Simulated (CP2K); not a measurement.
# OCS (carbonyl sulfide): revPBE-D3(BJ)/TZV2P-MOLOPT-PBE-GTH (core potential)

Aim: the vertical ionisation energy of OCS (carbonyl sulfide) at revPBE-D3(BJ)/TZV2P-MOLOPT-PBE-GTH (core potential), from 2 runs. 

Program for the calculation: CP2K 2026.2.

**Experimental background.**

NIST CCCBDB quotes, for the gas: dipole moment 0.71 D.

How close the calculation comes is told below.

## 1. Starting point

OCS has 3 atoms, charge 0, and is taken as a singlet. SMILES: `O=C=S`. Geometry: relaxed at PBE0-D4/def2-TZVP.

Bond lengths: O1–C2 1.152 Å, C2–S3 1.558 Å. Angles: O1–C2–S3 180.0°.

## 2. A single-point energy at revPBE-D3(BJ)/TZV2P-MOLOPT-PBE-GTH (core potential)

File calc.inp:

```
&GLOBAL
 PROJECT calc
 RUN_TYPE ENERGY
 PRINT_LEVEL MEDIUM
&END GLOBAL

&FORCE_EVAL
 METHOD Quickstep
 &DFT
  BASIS_SET_FILE_NAME BASIS_MOLOPT_UZH
  POTENTIAL_FILE_NAME POTENTIAL_UZH
  CHARGE 0
  MULTIPLICITY 1
  &QS
   METHOD GPW
   EPS_DEFAULT 1.0E-10
  &END QS
  &MGRID
   CUTOFF 400
   REL_CUTOFF 50
   NGRIDS 4
  &END MGRID
  # isolated system
  &POISSON
   PERIODIC NONE
   POISSON_SOLVER MULTIPOLE
  &END POISSON
  &SCF
   SCF_GUESS ATOMIC
   EPS_SCF 1.0E-06
   MAX_SCF 40
   &OT ON
    MINIMIZER DIIS
    PRECONDITIONER FULL_ALL
   &END OT
   &OUTER_SCF
    EPS_SCF 1.0E-06
    MAX_SCF 8
   &END OUTER_SCF
  &END SCF
  &XC
   &XC_FUNCTIONAL
    &PBE
     PARAMETRIZATION REVPBE
    &END PBE
   &END XC_FUNCTIONAL
   &VDW_POTENTIAL
    POTENTIAL_TYPE PAIR_POTENTIAL
    &PAIR_POTENTIAL
     TYPE DFTD3(BJ)
     PARAMETER_FILE_NAME dftd3.dat
     REFERENCE_FUNCTIONAL revPBE
     R_CUTOFF 15
    &END PAIR_POTENTIAL
   &END VDW_POTENTIAL
  &END XC
  &PRINT
   &MOMENTS
    PERIODIC F
    REFERENCE COM
    MAX_MOMENT 1
   &END MOMENTS
   &MO_CUBES
    NLUMO 5
    NHOMO -1
    WRITE_CUBE F
   &END MO_CUBES
   &HIRSHFELD OFF
   &END HIRSHFELD
  &END PRINT
 &END DFT
 &SUBSYS
  # box in angstrom
  &CELL
   ABC [angstrom] 8.9 8.4 8.2
   PERIODIC NONE
  &END CELL
  &COORD
   SCALED T
   O    0.60902865   0.58575119   0.57471829
   C    0.51630393   0.51282143   0.51117317
   S    0.39097135   0.41424881   0.42528171
  &END COORD
  &KIND O
   BASIS_SET TZV2P-MOLOPT-PBE-GTH-q6
   POTENTIAL GTH-PBE-q6
  &END KIND
  &KIND C
   BASIS_SET TZV2P-MOLOPT-PBE-GTH-q4
   POTENTIAL GTH-PBE-q4
  &END KIND
  &KIND S
   BASIS_SET TZV2P-MOLOPT-PBE-GTH-q6
   POTENTIAL GTH-PBE-q6
  &END KIND
 &END SUBSYS
&END FORCE_EVAL
```

Run with:

```console
OMP_NUM_THREADS=1 cp2k.psmp calc.inp > calc.out
```

The log of the run:

```text
CP2K| version string:                                       CP2K version 2026.2
[...]
 GLOBAL| Method name                                                        CP2K
[...]
 GLOBAL| Run type                                                         ENERGY
[...]
 DFT| Spin restricted Kohn-Sham (RKS) calculation                            RKS
 DFT| Multiplicity                                                             1
[...]
 DFT| Charge                                                                   0
[...]
 FUNCTIONAL| PBE:
[...]
 QS| Method:                                                                 GPW
[...]
 QS| Density cutoff [a.u.]:                                                200.0
[...]
 QS| Relative density cutoff [a.u.]:                                        25.0
[...]
                             - Atoms:                                          3
[...]
                             - Spherical basis functions:                     87
[...]
 Number of electrons:                                                         16
[...]
     1 OT DIIS     0.15E+00    0.6     0.16862837       -30.3650914397 -3.04E+01
[...]
    20 OT DIIS     0.15E+00    0.6     0.00000074       -31.9690001805 -4.40E-11
  *** SCF run converged in    20 steps ***
[...]
  Overlap energy of the core charge distribution:               0.00000242931586
  Self energy of the core charge distribution:                -79.04631955337761
  Core Hamiltonian energy:                                     21.32030504902563
  Hartree energy:                                              33.20932198517883
  Exchange-correlation energy:                                 -7.44807211997247
  Dispersion energy:                                           -0.00423797064335
  Total energy:                                               -31.96900018047312
[...]
                     Mulliken Population Analysis
 #  Atom  Element  Kind  Atomic population                           Net charge
       1     O        1          6.419147                             -0.419147
       2     C        2          3.391910                              0.608090
       3     S        3          6.188943                             -0.188943
 # Total charge                             16.000000                 -0.000000
[...]
  Dipole moment [Debye]
    X= -0.4912700E+00 Y= -0.3631956E+00 Z= -0.3086864E+00  Total=      0.6845031
[...]
 WARNING : did not converge in ot_eigensolver
 number of iterations          299  exceeded maximum
 current gradient / target gradient   4.8013669567075265E-004  /    1.0000000000000001E-005
[...]
 HOMO - LUMO gap [eV] :    5.610159
 ENERGY| Total FORCE_EVAL ( QS ) energy [hartree]            -31.969000180473117
[...]
```

Wall time 14 s (1 thread of Arm Neoverse V2, shared host); peak memory 0.55 GiB.

## 3. The doublet cation at the same level

File qs.inp:

```
&GLOBAL
    PROJECT qs
    RUN_TYPE ENERGY
    PRINT_LEVEL MEDIUM
&END

&FORCE_EVAL
    METHOD QUICKSTEP
    &DFT
        BASIS_SET_FILE_NAME BASIS_MOLOPT_UZH
        POTENTIAL_FILE_NAME POTENTIAL_UZH
        CHARGE 1
        MULTIPLICITY 2
        SPIN_POLARIZED T
        &QS
            METHOD GPW
            EPS_DEFAULT 1.0E-10
        &END
        &MGRID
            CUTOFF 400
            REL_CUTOFF 50
            NGRIDS 4
        &END
        ! isolated system
        &POISSON
            PERIODIC NONE
            POISSON_SOLVER MULTIPOLE
        &END
        ! self-consistent field
        &SCF
            SCF_GUESS ATOMIC
            EPS_SCF 1.0E-06
            MAX_SCF 40
            &OT
                MINIMIZER DIIS
                PRECONDITIONER FULL_SINGLE_INVERSE
            &END
            &OUTER_SCF
                EPS_SCF 1.0E-06
                MAX_SCF 5
            &END
        &END
        ! functional
        &XC
            &XC_FUNCTIONAL
                &PBE
                    PARAMETRIZATION REVPBE
                &END
            &END
            &VDW_POTENTIAL
                POTENTIAL_TYPE PAIR_POTENTIAL
                &PAIR_POTENTIAL
                    TYPE DFTD3(BJ)
                    PARAMETER_FILE_NAME dftd3.dat
                    REFERENCE_FUNCTIONAL revPBE
                    R_CUTOFF 15
                &END
            &END
        &END
        &PRINT
            &MOMENTS
                PERIODIC F
                REFERENCE COM
                MAX_MOMENT 1
            &END
            &MO_CUBES
                NLUMO 5
                NHOMO -1
                WRITE_CUBE F
            &END
            &HIRSHFELD OFF
            &END
        &END
    &END
    ! atoms, cell and kinds
    &SUBSYS
        &CELL
            ABC 8.9 8.4 8.2
            PERIODIC NONE
        &END
        &COORD
            O      0.921990     0.684410     0.582150
            C      0.096740     0.071800     0.061080
            S     -1.018720    -0.756210    -0.643230
        &END
        &TOPOLOGY
            &CENTER_COORDINATES
            &END
        &END
        &KIND O
            BASIS_SET TZV2P-MOLOPT-PBE-GTH-q6
            POTENTIAL GTH-PBE-q6
        &END
        &KIND C
            BASIS_SET TZV2P-MOLOPT-PBE-GTH-q4
            POTENTIAL GTH-PBE-q4
        &END
        &KIND S
            BASIS_SET TZV2P-MOLOPT-PBE-GTH-q6
            POTENTIAL GTH-PBE-q6
        &END
    &END
&END
```

Run with:

```console
OMP_NUM_THREADS=1 cp2k.psmp qs.inp > qs.out
```

The log of the run:

```text
CP2K| version string:                                       CP2K version 2026.2
[...]
 GLOBAL| Method name                                                        CP2K
[...]
 GLOBAL| Run type                                                         ENERGY
[...]
 DFT| Spin unrestricted (spin-polarized) Kohn-Sham calculation               UKS
 DFT| Multiplicity                                                             2
[...]
 DFT| Charge                                                                   1
[...]
 FUNCTIONAL| PBE:
[...]
 QS| Method:                                                                 GPW
[...]
 QS| Density cutoff [a.u.]:                                                200.0
[...]
 QS| Relative density cutoff [a.u.]:                                        25.0
[...]
                             - Atoms:                                          3
[...]
                             - Spherical basis functions:                     87
[...]
 Number of electrons:                                                          8
[...]
     1 OT DIIS     0.80E-01    0.9     0.11406583       -29.5562412618 -2.96E+01
[...]
    37 OT DIIS     0.80E-01    1.0     0.00000026       -31.5613186321 -4.58E-10
  *** SCF run converged in    37 steps ***
[...]
  Overlap energy of the core charge distribution:               0.00000242931506
  Self energy of the core charge distribution:                -79.04631955337761
  Core Hamiltonian energy:                                     20.94498530725519
  Hartree energy:                                              33.66290752512761
  Exchange-correlation energy:                                 -7.11865636977775
  Dispersion energy:                                           -0.00423797061861
  Total energy:                                               -31.56131863207611
[...]
                     Mulliken Population Analysis
 #  Atom  Element  Kind  Atomic population (alpha,beta) Net charge  Spin moment
       1     O        1         3.226619     2.960542    -0.187161     0.266077
       2     C        2         1.592544     1.666846     0.740610    -0.074303
       3     S        3         3.180837     2.372612     0.446551     0.808225
 # Total charge and spin        8.000000     7.000000     1.000000     1.000000
[...]
  Dipole moment [Debye]
    X= -0.1171488E+01 Y= -0.8687348E+00 Z= -0.7386910E+00  Total=      1.6348543
[...]
 HOMO - LUMO gap [eV] :    0.486360
 ENERGY| Total FORCE_EVAL ( QS ) energy [hartree]            -31.561318632076105
[...]
```

Run time: 2 min. Hardware: 1 thread of Arm Neoverse V2, shared host; peak memory 0.68 GiB.

## 4. Results

At revPBE-D3(BJ)/TZV2P-MOLOPT-PBE-GTH (core potential):

| quantity | value |
| --- | --- |
| singlet OCS: total energy | -31.96900 Eh |
| singlet OCS: dipole moment | 0.68 D |
| singlet OCS: HOMO energy | -7.33 eV |
| singlet OCS: LUMO energy | -1.72 eV |
| singlet OCS: HOMO–LUMO gap | 5.61 eV |
| singlet OCS: dispersion energy | -11.13 kJ/mol |
| doublet cation: total energy | -31.56132 Eh |
| doublet cation: HOMO energy (highest over α and β) | -15.26 eV |
| doublet cation: LUMO energy (lowest over α and β) | -14.77 eV |
| doublet cation: dispersion energy | -11.13 kJ/mol |
| doublet cation: ⟨S²⟩ | 0.760 |
| vertical ionisation energy (to the doublet cation) | 11.094 eV |

The vertical ionisation energy comes to 11.09 eV (1070 kJ/mol). The negative HOMO energy of the first species, 7.33 eV, lies 3.76 eV below that difference. At revPBE-D3(BJ)/TZV2P-MOLOPT-PBE-GTH: Experiment gives 0.71 D for the dipole moment (NIST CCCBDB), so the computed value is 0.03 D (4 %) too low.
